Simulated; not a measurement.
Q: Fe (bcc (W type), Im-3m) is relaxed with r²SCAN in a plane-wave PAW code. What lattice parameters of the conventional cell result?

A: a = 2.866 Å.

Measured, for comparison: a (Å) 2.853 [static lattice; 0 K; as given in Daniel Mejia-Rodriguez, S. B. Trickey, Physical review. B. (2018), arXiv:1807.09216] against 2.866. The calculation is for a static lattice.

The r²SCAN relaxation kept the symmetry of its start. Magnetic state: ferromagnetic, chosen from 4 collinear starts compared on coarse meshes (ties went to the first, and starts can fall back to one state), not a proven ground state. Textbook magnetic order: ferromagnetic. Other orbital occupations within this spin state were not tried.

Potentials: the later of the program's two PAW sets.
